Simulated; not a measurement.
Question: V (bcc (W type), Im-3m) is relaxed with DFT-LDA with PAW potentials. What lattice parameters of the conventional cell result?

Answer: a = 2.926 Å.

Measured, for comparison: a (Å) 3.021 [static lattice; 0 K; as given in Daniel Mejia-Rodriguez, S. B. Trickey, Physical review. B. (2018), arXiv:1807.09216] against 2.926. The calculation is for a static lattice.

Symmetry was held in the LDA relaxation. The workflow began spin-polarised and lost its moments.

Potentials: the earlier of the program's two PAW sets. The files were generated under PBE; for other functionals the program regenerates the frozen cores, and for LDA and PBEsol the local potential too.
